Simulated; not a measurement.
**SiH₅ (doublet): inputs that go wrong at distance H1–H2 along a hydrogen transfer = 0.793 Å**

2 inputs are run for SiH₅ (doublet) as typed; the log has to tell whether the result can be used and what must change.

Program: an electronic-structure code, Gaussian basis. Level of theory: the settings change from run to run. These are calculated values, not measurements.

6 further runs of the same task are left out: 1 for a mislabelled method, 5 that didn't finish.

## (1) The system

The geometry derives from fragments relaxed apart (PBE0/def2-TZVP) and kept rigid, so it is no stationary point. A hydrogen atom is moved between rigid fragments.

6 atoms, charge 0, spin multiplicity 2.

Atoms are counted from 1 here; the program's logs count them from 0.

Bond lengths: H1–H2 0.793 Å, Si3–H4 1.486 Å, Si3–H5 1.486 Å, Si3–H6 1.486 Å. Angles: H4–Si3–H5 111.3°, H4–Si3–H6 111.3°, H5–Si3–H6 111.3°.

As a file:

```xyz
6
charge 0, multiplicity 2
H    -2.42997    0.00000    0.00000
H    -1.63697    0.00000    0.00000
Si    0.08803    0.00000    0.00000
H     0.53800   -1.41625    0.00000
H     0.53801    0.70813   -1.22651
H     0.53800    0.70813    1.22651
```

## (2) Try 1

in.yaml

```yaml
crystal:
  periodic: [false, false, false]
  atoms:
    - {symbol: H, position_ang: [-2.429969, 0.000000, -0.000001]}
    - {symbol: H, position_ang: [-1.636969, 0.000000, -0.000001]}
    - {symbol: Si, position_ang: [0.088031, 0.000000, 0.000000]}
    - {symbol: H, position_ang: [0.538005, -1.416253, 0.000001]}
    - {symbol: H, position_ang: [0.538006, 0.708126, -1.226511]}
    - {symbol: H, position_ang: [0.538004, 0.708127, 1.226511]}
basis:
  gaussian: {orbitals: cc-pVDZ}
magnetization: {spin_polarized: false, initial_magnetization: 1}
correlation: {method: ccsd_t, frozen_orbitals: {H: 9}}
accuracy: high
scf: {omitted_lower_state_checks: [cluster_reference]}
```

Started as:

```
$ dft run in.yaml --threads 1 --pin off --events-out ev --progress --plain --max-ram 2393MiB
```

What it wrote:

```text
Functional definition: HF
  name "HF"
  cite "Fock, Z. Phys. 61, 126 (1930) doi:10.1007/BF01340294"
  parent pbe
  exchange = exact_x
  correlation = 0
these checks for a lower state are left out or cut short: cluster_reference
Error: "frozen_orbitals" has no count for Si
```

Run time: 0.03 s. Hardware: 1 thread of Arm Neoverse V1, shared host.

**Diagnosis.** The run was refused. The frozen-orbital counts are incomplete or too large. Fix: leave frozen_orbitals out, or give each element a count that its core has.

## (3) Try 2

in.yaml

```yaml
crystal:
  periodic: [false, false, false]
  atoms:
    - {symbol: H, position_ang: [-2.429969, 0.000000, -0.000001]}
    - {symbol: H, position_ang: [-1.636969, 0.000000, -0.000001]}
    - {symbol: Si, position_ang: [0.088031, 0.000000, 0.000000]}
    - {symbol: H, position_ang: [0.538005, -1.416253, 0.000001]}
    - {symbol: H, position_ang: [0.538006, 0.708126, -1.226511]}
    - {symbol: H, position_ang: [0.538004, 0.708127, 1.226511]}
basis:
  gaussian: {orbitals: 6-31G}
magnetization: {spin_polarized: false, initial_magnetization: 2}
correlation: {method: fic_mrcisd_q_relaxed, electrons: outside_noble_gas, active_space: {window: {electrons: 7, orbitals: 5}}}
```

Same command.

What it wrote:

```text
Error: a molecule whose nuclei and cores have a total charge of 19 cannot have a net charge of 0 together with 2 unpaired electrons
```

It took 0.03 s on 1 thread of Arm Neoverse V1, shared host.

**Diagnosis.** The run was refused. The number of unpaired electrons doesn't fit the electron count. Fix: make charge and initial_magnetization agree.

## (4) How the runs ended

| try | level | ended | cause | time |
| --- | --- | --- | --- | --- |
| 1 | CCSD(T) on ROHF/cc-pVDZ | refused | the frozen-orbital counts are incomplete or too large | 0.03 s |
| 2 | MRCISD+Q(relaxed)(7,5)/6-31G | refused | the number of unpaired electrons doesn't fit the electron count | 0.03 s |

2 refused.
